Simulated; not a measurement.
In r²SCAN in a plane-wave PAW code, MgI$_{2}$ in the CdI2 type structure (P-3m1) relaxes to a = 4.186 Å, c = 7.175 Å. Mg has 6 nearest neighbours from 2.94 Å (octahedral); I has 3 nearest neighbours from 2.94 Å (trigonal pyramidal). Against the elements it lies at -1.23 eV/atom, with no fitted shifts.

It is gapped at this level: 4.23 eV (indirect).

Measured, for comparison: ΔH_f (eV/atom) -1.27 [room temperature; 298 K; as given in Amanda Wang, Ryan Kingsbury, Matthew McDermott et al., Scientific Reports (2021), doi:10.1038/s41598-021-94550-5] against -1.23. The calculation is for a static lattice.

The r²SCAN relaxation kept the symmetry of its start. A crystal of weakly bound layers computed without a dispersion correction: the cell and the soft elastic constants depend strongly on that. The references are the lowest solids computed at this level, not always the standard phases. Scalar-relativistic: spin–orbit coupling is off unless named, which matters more the heavier the elements.

Potentials: the later of the program's two PAW sets.
